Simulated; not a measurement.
**NO+ (singlet): inputs that go wrong**

2 inputs are run for NO+ (singlet) as typed; the log has to tell whether the result can be used and what must change.

Computed with an electronic-structure code, Gaussian basis. Level: the settings change from run to run.

17 further runs of the same task are left out: 7 that didn't finish, 10 set aside as unsound or not needed.

## 1. What is computed

The geometry is a PBE0/def2-TZVP stationary point (not a proven minimum) of the parent state, kept for this charge and spin.

2 atoms, charge 1, spin multiplicity 1.

Atoms are counted from 1 here; the program's logs count them from 0.

Bond lengths: N1–O2 1.140 Å.

As a file:

```
N     0.0000    0.0000    0.0000
O     0.0000    0.0000    1.1398
```

## 2. Attempt 1

in.yaml

```yaml
crystal:
  periodic: [false, false, false]
  atoms:
    - {symbol: N, position_ang: [0.000000, 0.000000, 0.000000]}
    - {symbol: O, position_ang: [0.000000, 0.000000, 1.139769]}
basis:
  gaussian: {orbitals: 6-31G}
total_charge: 1
magnetization: {spin_polarized: false}
correlation: {method: fic_mrcisd_q, electrons: outside_noble_gas}
```

Command:

```sh
> dft run in.yaml --threads 1 --pin off --events-out ev --progress --plain --max-ram 2393MiB
```

The log of the run:

```text
Error: this correlation method needs an active space: name one as the reference
```

Run time: 0.03 s. Hardware: 1 thread of Arm Neoverse V1, shared host.

**Diagnosis.** The run was refused. This method needs an active space and has none. Fix: add an active_space block.

## 3. Attempt 2

in.yaml

```yaml
crystal:
  periodic: [false, false, false]
  atoms:
    - {symbol: N, position_ang: [0.050000, 0.000000, 1.189769]}
    - {symbol: O, position_ang: [0.000000, 0.000000, 1.139769]}
basis:
  gaussian: {orbitals: STO-3G}
total_charge: 1
correlation: {active_space: {ras: {orbitals: [5, 0, 3], electrons: 10, max_holes: 2, max_particles: 2}, fixed_orbitals: true}}
scf: {lower_state_search: light}
```

Launched as before.

The log of the run:

```text
Functional definition: HF
  name "HF"
  cite "Fock, Z. Phys. 61, 126 (1930) doi:10.1007/BF01340294"
  parent pbe
  exchange = exact_x
  correlation = 0
126 factors; integrals over basis functions are off by at most 1.6e-5 eV
mean field evaluation 1: about 4915.4349 eV, gradient 1.7e2 eV
mean field evaluation 2: about 4915.2823 eV, gradient 1.7e2 eV
mean field evaluation 4: about 4903.4281 eV, gradient 4.8e-1 eV
mean field evaluation 8: about 4903.4836 eV, gradient 5.1e-7 eV
mean field evaluation 16: about 4903.4844 eV, gradient 8.1e-1 eV
a density is far from that of the atoms, so the factors are made again for it
144 factors; integrals over basis functions are off by at most 1.2e-6 eV
mean field evaluation 32: about 4903.5123 eV, gradient 8.3e0 eV
mean field 4903.48036189 eV, 180.1995796009 hartree, gradient 1.1e-6 eV, S^2 0.000000; 3 other end points of the search recorded, 0 dependent functions left out
reference 4903.48036189 eV, 180.1995796009 hartree; 7, 7 occupied and 3, 3 virtual orbitals, 144 factors
state 4902.54097116 eV, 180.1650576283 hartree
Total energy: 4902.54097116 eV, 180.1650576283 hartree
```

It took 0.09 s on 1 thread of Arm Neoverse V1, shared host.

**Diagnosis.** The run converged, which proves nothing about the input. One atom lies on top of another. The shortest distance is 0.07 Å, against 1.14 Å in the geometry of step 1. Its energy belongs to another geometry. Cure: restore its position.

## 4. How the runs ended

| attempt | level | ended | cause | time |
| --- | --- | --- | --- | --- |
| 1 | 'fic_mrcisd_q'/6-31G | refused | this method needs an active space and has none | 0.03 s |
| 2 | CISD/STO-3G | converged | one atom lies on top of another | 0.09 s |

1 refused, 1 converged. The input that converges on a wrong geometry or spin is the dangerous one: no error points at it, so geometry and ⟨S²⟩ have to be checked.
